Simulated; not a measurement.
# [SiH3]-: reading failed and doubtful runs

2 inputs were typed for [SiH3]-. Each is run as it stands; the log then has to tell whether the result can be used.

Program: an electronic-structure code, Gaussian basis. Level of theory: the settings change from run to run. These are calculated values, not measurements.

## (1) The relaxed structure

The structure was relaxed beforehand with PBE0-D4 in a triple-zeta def2 set.

4 atoms, charge -1, spin multiplicity 1.

Atoms are counted from 1 here; the program's logs count them from 0.

Bond lengths: Si1–H2 1.545 Å, Si1–H3 1.545 Å, Si1–H4 1.545 Å. Angles: H2–Si1–H3 94.0°, H2–Si1–H4 94.0°, H3–Si1–H4 94.0°.

## (2) Attempt 1

File in.yaml:

```yaml
crystal:
  periodic: [false, false, false]
  atoms:
    - {symbol: Si, position_ang: [-0.020830, -0.014180, 0.620636]}
    - {symbol: H, position_ang: [1.309988, -0.046665, -0.164297]}
    - {symbol: H, position_ang: [-0.600928, 1.159171, -0.200931]}
    - {symbol: H, position_ang: [-0.688229, -1.098326, -0.255408]}
basis:
  gaussian: {orbitals: aug-cc-pVDZ, final_grid: {core_spheres: 5, valence_spheres: 4, degree: 11}}
total_charge: -1
hamiltonian: {xc: {name: HF}, dispersion: rvv10}
```

The run is started by

```sh
> dft run in.yaml --threads 4 --pin off --events-out ev --progress --plain --max-ram 3916MiB
```

The program printed:

```text
Error: inconsistent input (hamiltonian.dispersion, hamiltonian.xc): `dispersion: rvv10` has no transferable b for PBE exchange — Sabatini et al. (2013) fitted b=6.3 to rPW86, and the PBE refits of Peng & Perdew (2017) are task-dependent (b=6.6 S22 / b=10.0 layered). Use `xc: {exchange: rpw86, correlation: pbe}` for the original rVV10 or `xc: r2scan` for the r²SCAN+rVV10 pairing
```

Wall time 0.05 s (4 threads of Arm Neoverse V1, shared host).

Diagnosis: The program refused the input. The dispersion term doesn't go with the functional. To mend it, leave the dispersion key out, or pick one that has parameters for this functional.

## (3) Attempt 2

File in.yaml:

```yaml
crystal:
  periodic: [false, false, false]
  atoms:
    - {symbol: Si, position_ang: [-0.020830, -0.014180, 0.620636]}
    - {symbol: H, position_ang: [1.309988, -0.046665, -0.164297]}
    - {symbol: H, position_ang: [-0.688229, -0.798326, -0.255408]}
    - {symbol: H, position_ang: [-0.688229, -1.098326, -0.255408]}
basis:
  gaussian: {orbitals: cc-pVTZ-DK}
total_charge: -1
hamiltonian: {xc: {name: BHLYP}}
scf: {omitted_lower_state_checks: [starts]}
output: {forces: true}
```

Launched as before.

The program printed:

```text
Functional definition: BHLYP
  name "BHLYP"
  cite "Becke, J. Chem. Phys. 98, 1372 (1993) doi:10.1063/1.464304"
  cite "Becke, Phys. Rev. A 38, 3098 (1988) doi:10.1103/PhysRevA.38.3098"
  cite "Lee, Yang & Parr, Phys. Rev. B 37, 785 (1988) doi:10.1103/PhysRevB.37.785"
  parameter a = 0.5
  exchange = (1 - a)*b88_x + a*exact_x
  correlation = lyp_c
these checks for a lower state are left out or cut short: starts
488 factors; their error is unknown
mean field evaluation 1: about -7924.6759 eV, gradient 8.1e0 eV
mean field evaluation 2: about -7924.8966 eV, gradient 1.6e0 eV
mean field evaluation 4: about -7924.9069 eV, gradient 9.1e-2 eV
mean field evaluation 8: about -7924.9925 eV, gradient 2.3e-3 eV
mean field -7924.99245643 eV, -291.2381010208 hartree, gradient 4.9e-5 eV, S^2 0.000000; 0 other end points of the search recorded, 0 dependent functions left out
the calculation of the forces begins
reference -7924.99258030 eV, -291.2381055733 hartree; 9, 9 occupied and 67, 67 virtual orbitals, 488 factors
Total energy: -7924.99258030 eV, -291.2381055733 hartree
Relativity: scalar
Atom 0 at    -0.020830    -0.014180     0.620636 Å, force     2.676978     3.764689     4.412772 eV/Å
Atom 1 at     1.309988    -0.046665    -0.164297 Å, force    -0.487022    -0.443900    -0.322444 eV/Å
Atom 2 at    -0.688229    -0.798326    -0.255408 Å, force    -2.548434   112.653215    -3.958011 eV/Å
Atom 3 at    -0.688229    -1.098326    -0.255408 Å, force     0.358479  -115.974004    -0.132317 eV/Å
Dipole moment:    -0.144570    -0.221106    -0.308296 e Å
Checks for a lower state left out: starts
```

Wall time 0.3 s (4 threads of Arm Neoverse V1, shared host).

Diagnosis: It ended without an error, which proves nothing about the input. One atom was put on top of another. The shortest distance is 0.30 Å (H3–H4), against 1.55 Å in the relaxed molecule. Its energy is no property of the relaxed molecule. Cure: restore the atom's position.

## (4) Summary

```csv
attempt,level,ended,cause,time
1,HF/aug-cc-pVDZ,refused,the dispersion term doesn't go with the functional,0.05 s
2,BHLYP/cc-pVTZ-DK,converged,one atom was put on top of another,0.3 s
```

1 refused, 1 converged. A refusal costs next to no computing time. The dangerous case is the input that converges on a wrong geometry, charge, spin, basis or grid: often only a look at the input shows it.
